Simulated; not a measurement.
# C₁₆H₁₀: a spread of methods and bases

How do the results and run time of C₁₆H₁₀ respond when the settings are drawn wide?

The runs use an electronic-structure code, Gaussian basis; the settings change from run to run.

3 further runs of the same task are left out: 3 that didn't finish. Runs told in other sessions of the task aren't counted.

### Step 1. The geometry

The geometry comes from an earlier relaxation with PBE-D4/def2-SVP; it is a stationary point, not always the lowest conformer.

SMILES `c1ccc2cc3ccccc4cc(c1)c2c43`, 26 atoms, charge 0, spin multiplicity 1.

Atoms are counted from 1 here; the program's logs count them from 0.

Bond lengths: C1–C2 1.430 Å, C1–C14 1.402 Å, C1–H17 1.103 Å, C2–C3 1.402 Å, C2–H18 1.103 Å, C3–C4 1.413 Å, C3–H19 1.103 Å, C4–C5 1.434 Å, C4–C15 1.443 Å, C5–C6 1.434 Å, C5–H20 1.098 Å, C6–C7 1.413 Å, C6–C16 1.443 Å, C7–C8 1.402 Å, C7–H21 1.103 Å, C8–C9 1.430 Å, C8–H22 1.103 Å, C9–C10 1.402 Å and more. Angles: C2–C1–C14 132.8°, C2–C1–H17 113.0°, C14–C1–H17 114.2°, C1–C2–C3 132.8°, C1–C2–H18 113.0°, C3–C2–H18 114.2°, C2–C3–C4 124.7°, C2–C3–H19 116.9°, C4–C3–H19 118.4°, C3–C4–C5 131.7°, C3–C4–C15 122.0°, C5–C4–C15 106.3°, C4–C5–C6 108.6°, C4–C5–H20 125.7°, C6–C5–H20 125.7°, C5–C6–C7 131.7°, C5–C6–C16 106.3°, C7–C6–C16 122.0° and more.

### Step 2. B3LYP/def2-SVPD

Options: D3(BJ) with three-body dispersion.

Contents of in.yaml:

```yaml
crystal:
  periodic: [false, false, false]
  atoms:
    - {symbol: C, position_ang: [3.627458, -0.340115, 0.003263]}
    - {symbol: C, position_ang: [3.475378, 1.038928, -0.341385]}
    - {symbol: C, position_ang: [2.351257, 1.857138, -0.523071]}
    - {symbol: C, position_ang: [1.012754, 1.426093, -0.384578]}
    - {symbol: C, position_ang: [-0.233832, 2.119809, -0.531330]}
    - {symbol: C, position_ang: [-1.302287, 1.198355, -0.274301]}
    - {symbol: C, position_ang: [-2.706029, 1.359588, -0.282278]}
    - {symbol: C, position_ang: [-3.627415, 0.340325, -0.002493]}
    - {symbol: C, position_ang: [-3.475345, -1.038517, 0.342928]}
    - {symbol: C, position_ang: [-2.351251, -1.857034, 0.523410]}
    - {symbol: C, position_ang: [-1.012796, -1.426559, 0.382753]}
    - {symbol: C, position_ang: [0.233797, -2.120277, 0.529615]}
    - {symbol: C, position_ang: [1.302256, -1.198975, 0.272003]}
    - {symbol: C, position_ang: [2.706040, -1.359864, 0.281191]}
    - {symbol: C, position_ang: [0.680430, 0.066461, -0.034218]}
    - {symbol: C, position_ang: [-0.680483, -0.067367, 0.030752]}
    - {symbol: H, position_ang: [4.683057, -0.656140, 0.059793]}
    - {symbol: H, position_ang: [4.439324, 1.554126, -0.492170]}
    - {symbol: H, position_ang: [2.538437, 2.909894, -0.792104]}
    - {symbol: H, position_ang: [-0.350772, 3.179404, -0.796124]}
    - {symbol: H, position_ang: [-3.118794, 2.353196, -0.523282]}
    - {symbol: H, position_ang: [-4.682973, 0.656734, -0.057579]}
    - {symbol: H, position_ang: [-4.439251, -1.553069, 0.496143]}
    - {symbol: H, position_ang: [-2.538357, -2.909297, 0.794415]}
    - {symbol: H, position_ang: [0.350535, -3.179682, 0.795280]}
    - {symbol: H, position_ang: [3.118874, -2.353156, 0.523359]}
basis:
  gaussian: {orbitals: def2-SVPD}
hamiltonian: {xc: {name: B3LYP}, dispersion: d3bjatm}
scf: {omitted_lower_state_checks: [starts]}
output: {forces: true}
```

Run with:

```console
dft run in.yaml --threads 4 --pin off --events-out ev --progress --plain --max-ram 6963MiB
```

The log of the run, shortened:

```text
Functional definition: B3LYP
  name "B3LYP"
  cite "Stephens, Devlin, Chabalowski & Frisch, J. Phys. Chem. 98, 11623 (1994) doi:10.1021/j100096a001"
  cite "Becke, Phys. Rev. A 38, 3098 (1988) doi:10.1103/PhysRevA.38.3098"
  cite "Lee, Yang & Parr, Phys. Rev. B 37, 785 (1988) doi:10.1103/PhysRevB.37.785"
  cite "Vosko, Wilk & Nusair, Can. J. Phys. 58, 1200 (1980) doi:10.1139/p80-159"
[...]
3344 factors; their error is unknown
[...]
mean field -16741.85433907 eV, -615.2517989245 hartree, gradient 2.8e-5 eV, S^2 0.000000; 0 other end points of the search recorded, 0 dependent functions left out
[...]
reference -16741.85473902 eV, -615.2518136224 hartree; 53, 53 occupied and 347, 347 virtual orbitals, 3344 factors
Total energy: -16743.52870705 eV, -615.3133308126 hartree
Atom 0 at     3.627458    -0.340115     0.003263 Å, force     0.039218    -0.221274     0.054467 eV/Å
Atom 1 at     3.475378     1.038928    -0.341385 Å, force    -0.009634     0.224207    -0.055755 eV/Å
Atom 2 at     2.351257     1.857138    -0.523071 Å, force     0.173697    -0.001047    -0.000834 eV/Å
Atom 3 at     1.012754     1.426093    -0.384578 Å, force    -0.014715     0.041537    -0.012104 eV/Å
Atom 4 at    -0.233832     2.119809    -0.531330 Å, force    -0.014611     0.129249    -0.032054 eV/Å
Atom 5 at    -1.302287     1.198355    -0.274301 Å, force     0.005243     0.043515    -0.011897 eV/Å
[...]
Atom 10 at    -1.012796    -1.426559     0.382753 Å, force     0.015373    -0.042172     0.009904 eV/Å
Atom 11 at     0.233797    -2.120277     0.529615 Å, force     0.013429    -0.128892     0.032935 eV/Å
Atom 12 at     1.302256    -1.198975     0.272003 Å, force    -0.005117    -0.044063     0.010609 eV/Å
Atom 13 at     2.706040    -1.359864     0.281191 Å, force     0.169742     0.035791    -0.010606 eV/Å
Atom 14 at     0.680430     0.066461    -0.034218 Å, force    -0.197372    -0.018872     0.010246 eV/Å
Atom 15 at    -0.680483    -0.067367     0.030752 Å, force     0.197210     0.019674    -0.008328 eV/Å
Atom 16 at     4.683057    -0.656140     0.059793 Å, force    -0.345525     0.103268    -0.018477 eV/Å
Atom 17 at     4.439324     1.554126    -0.492170 Å, force    -0.315517    -0.168780     0.048454 eV/Å
Atom 18 at     2.538437     2.909894    -0.792104 Å, force    -0.060962    -0.338136     0.085151 eV/Å
Atom 19 at    -0.350772     3.179404    -0.796124 Å, force     0.040325    -0.361507     0.090552 eV/Å
Atom 20 at    -3.118794     2.353196    -0.523282 Å, force     0.133144    -0.319057     0.076161 eV/Å
Atom 21 at    -4.682973     0.656734    -0.057579 Å, force     0.345422    -0.103329     0.018219 eV/Å
Atom 22 at    -4.439251    -1.553069     0.496143 Å, force     0.315535     0.168185    -0.050112 eV/Å
Atom 23 at    -2.538357    -2.909297     0.794415 Å, force     0.060685     0.337659    -0.087048 eV/Å
Atom 24 at     0.350535    -3.179682     0.795280 Å, force    -0.039333     0.361735    -0.090878 eV/Å
Atom 25 at     3.118874    -2.353156     0.523359 Å, force    -0.133280     0.318326    -0.078368 eV/Å
Dipole moment:     0.000003     0.000282     0.001052 e Å
Checks for a lower state left out: starts
```

It took 31 s on 4 threads of Arm Neoverse V2, shared host; peak memory 1.5 GiB.

Largest force 0.375 eV/Å, dipole 0.01 D.

### Step 3. RPA/def2-mTZVP

This run has multiplicity 3, coordinates scaled by 1.12, relativity set to scalar, correlated electrons set to outside_noble_gas.

Contents of in.yaml:

```yaml
crystal:
  periodic: [false, false, false]
  atoms:
    - {symbol: C, position_ang: [4.062753, -0.380928, 0.003654]}
    - {symbol: C, position_ang: [3.892423, 1.163600, -0.382351]}
    - {symbol: C, position_ang: [2.633407, 2.079995, -0.585839]}
    - {symbol: C, position_ang: [1.134285, 1.597224, -0.430728]}
    - {symbol: C, position_ang: [-0.261892, 2.374186, -0.595089]}
    - {symbol: C, position_ang: [-1.458562, 1.342157, -0.307217]}
    - {symbol: C, position_ang: [-3.030752, 1.522738, -0.316152]}
    - {symbol: C, position_ang: [-4.062705, 0.381164, -0.002792]}
    - {symbol: C, position_ang: [-3.892386, -1.163140, 0.384080]}
    - {symbol: C, position_ang: [-2.633402, -2.079878, 0.586219]}
    - {symbol: C, position_ang: [-1.134331, -1.597746, 0.428683]}
    - {symbol: C, position_ang: [0.261853, -2.374710, 0.593169]}
    - {symbol: C, position_ang: [1.458526, -1.342852, 0.304643]}
    - {symbol: C, position_ang: [3.030764, -1.523047, 0.314934]}
    - {symbol: C, position_ang: [0.762082, 0.074437, -0.038324]}
    - {symbol: C, position_ang: [-0.762141, -0.075451, 0.034443]}
    - {symbol: H, position_ang: [5.245024, -0.734877, 0.066968]}
    - {symbol: H, position_ang: [4.972043, 1.740621, -0.551231]}
    - {symbol: H, position_ang: [2.843049, 3.259081, -0.887157]}
    - {symbol: H, position_ang: [-0.392865, 3.560932, -0.891659]}
    - {symbol: H, position_ang: [-3.493050, 2.635580, -0.586076]}
    - {symbol: H, position_ang: [-5.244930, 0.735542, -0.064488]}
    - {symbol: H, position_ang: [-4.971961, -1.739437, 0.555680]}
    - {symbol: H, position_ang: [-2.842960, -3.258412, 0.889744]}
    - {symbol: H, position_ang: [0.392600, -3.561243, 0.890713]}
    - {symbol: H, position_ang: [3.493139, -2.635535, 0.586162]}
basis:
  gaussian: {orbitals: def2-mTZVP}
magnetization: {spin_polarized: true, initial_magnetization: 2}
hamiltonian: {xc: {name: r2SCAN}, pseudopotentials: {relativity: scalar}}
correlation: {method: rpa, electrons: outside_noble_gas}
scf: {omitted_lower_state_checks: [starts]}
```

The command is unchanged.

The log of the run, shortened:

```text
Functional definition: r2SCAN
  name "r2SCAN"
  cite "Furness, Kaplan, Ning, Perdew & Sun, J. Phys. Chem. Lett. 11, 8208 (2020) doi:10.1021/acs.jpclett.0c02405"
  cite "Furness, Kaplan, Ning, Perdew & Sun, J. Phys. Chem. Lett. 11, 9248 (2020) doi:10.1021/acs.jpclett.0c03077"
  parent r2scan
[...]
3177 factors; integrals over basis functions are off by at most 1.1e-3 eV
[...]
mean field -16739.28202670 eV, -615.1572681884 hartree, gradient 4.2e-6 eV, S^2 2.148677; 0 other end points of the search recorded, 0 dependent functions left out
16 core orbitals not correlated: weight in the atoms' cores, before any rotation towards them, 1.000 or more for the frozen orbitals, at most 0.000 for the correlated occupied ones
reference -16632.52701139 eV, -611.2340937370 hartree; 38, 36 occupied and 280, 282 virtual orbitals, 3177 factors
Total energy: -16721.32123996 eV, -614.4972214499 hartree
Relativity: scalar
Checks for a lower state left out: starts
```

It took 2.9 min on 4 threads of Arm Neoverse V2, shared host; peak memory 2.2 GiB.

⟨S²⟩ 2.149. The spin excess of 0.15 shows a contaminated determinant.

### Step 4. HSE06/6-31G*

Set apart from the defaults: D3(BJ) with three-body dispersion, the search for lower states set to light.

Contents of in.yaml:

```yaml
crystal:
  periodic: [false, false, false]
  atoms:
    - {symbol: C, position_ang: [3.627458, -0.340115, 0.003263]}
    - {symbol: C, position_ang: [3.475378, 1.038928, -0.341385]}
    - {symbol: C, position_ang: [2.351257, 1.857138, -0.523071]}
    - {symbol: C, position_ang: [1.012754, 1.426093, -0.384578]}
    - {symbol: C, position_ang: [-0.233832, 2.119809, -0.531330]}
    - {symbol: C, position_ang: [-1.302287, 1.198355, -0.274301]}
    - {symbol: C, position_ang: [-2.706029, 1.359588, -0.282278]}
    - {symbol: C, position_ang: [-3.627415, 0.340325, -0.002493]}
    - {symbol: C, position_ang: [-3.475345, -1.038517, 0.342928]}
    - {symbol: C, position_ang: [-2.351251, -1.857034, 0.523410]}
    - {symbol: C, position_ang: [-1.012796, -1.426559, 0.382753]}
    - {symbol: C, position_ang: [0.233797, -2.120277, 0.529615]}
    - {symbol: C, position_ang: [1.302256, -1.198975, 0.272003]}
    - {symbol: C, position_ang: [2.706040, -1.359864, 0.281191]}
    - {symbol: C, position_ang: [0.680430, 0.066461, -0.034218]}
    - {symbol: C, position_ang: [-0.680483, -0.067367, 0.030752]}
    - {symbol: H, position_ang: [4.683057, -0.656140, 0.059793]}
    - {symbol: H, position_ang: [4.439324, 1.554126, -0.492170]}
    - {symbol: H, position_ang: [2.538437, 2.909894, -0.792104]}
    - {symbol: H, position_ang: [-0.350772, 3.179404, -0.796124]}
    - {symbol: H, position_ang: [-3.118794, 2.353196, -0.523282]}
    - {symbol: H, position_ang: [-4.682973, 0.656734, -0.057579]}
    - {symbol: H, position_ang: [-4.439251, -1.553069, 0.496143]}
    - {symbol: H, position_ang: [-2.538357, -2.909297, 0.794415]}
    - {symbol: H, position_ang: [0.350535, -3.179682, 0.795280]}
    - {symbol: H, position_ang: [3.118874, -2.353156, 0.523359]}
basis:
  gaussian: {orbitals: "6-31G*"}
hamiltonian: {xc: {name: HSE06}, dispersion: d3bjatm}
scf: {lower_state_search: light}
```

The command is unchanged.

The log of the run, shortened:

```text
Functional definition: HSE06
  name "HSE06"
  cite "Heyd, Scuseria & Ernzerhof, J. Chem. Phys. 118, 8207 (2003) doi:10.1063/1.1564060"
  cite "Krukau, Vydrov, Izmaylov & Scuseria, J. Chem. Phys. 125, 224106 (2006) doi:10.1063/1.2404663"
  cite "Heyd & Scuseria, J. Chem. Phys. 120, 7274 (2004) doi:10.1063/1.1668634"
  cite "Ernzerhof & Perdew, J. Chem. Phys. 109, 3313 (1998) doi:10.1063/1.476928"
  cite "Perdew, Burke & Ernzerhof, Phys. Rev. Lett. 77, 3865 (1996) doi:10.1103/PhysRevLett.77.3865"
  parent pbe
[...]
  # The whole range is PBE's own exchange, as in plane waves. The composition of these papers is wPBEh.
[...]
3200 factors; their error is unknown
203 factors; integrals over basis functions are off by at most 2.2e-7 eV
[...]
mean field -16732.43576666 eV, -614.9056727725 hartree, gradient 3.6e-5 eV, S^2 0.000000; 0 other end points of the search recorded, 0 dependent functions left out
reference -16732.43580383 eV, -614.9056741384 hartree; 53, 53 occupied and 207, 207 virtual orbitals, 3200 factors
Total energy: -16733.13001880 eV, -614.9311860680 hartree
```

Run time: 9 s. Hardware: 4 threads of Arm Neoverse V2, shared host; peak memory 1.3 GiB.

### Step 5. The runs in one table

```
          level  charge  multiplicity  geometry  functions  energy (eV)     time
B3LYP/def2-SVPD       0             1   relaxed        400   -16743.529     31 s
 RPA/def2-mTZVP       0             3    scaled        334   -16721.321  2.9 min
   HSE06/6-31G*       0             1   relaxed        260   -16733.130      9 s
```

### Step 6. Results

| quantity | value |
| --- | --- |
| runs | 3 |
| quickest | HSE06/6-31G*, 9 s |
| slowest | RPA/def2-mTZVP, 2.9 min |
| spread of total energies, same state and geometry | 10.4 eV |

Run time spans a factor of 19, from HSE06/6-31G* to RPA/def2-mTZVP. The jobs differ in tasks and options as well as level. Total energies at one charge and spin differ by 10 eV between levels, so only differences within one level mean anything. At the PBE-D4/def2-SVP geometry and in the same state, the sound runs without point charges leave forces up to 0.38 eV/Å (B3LYP/def2-SVPD).
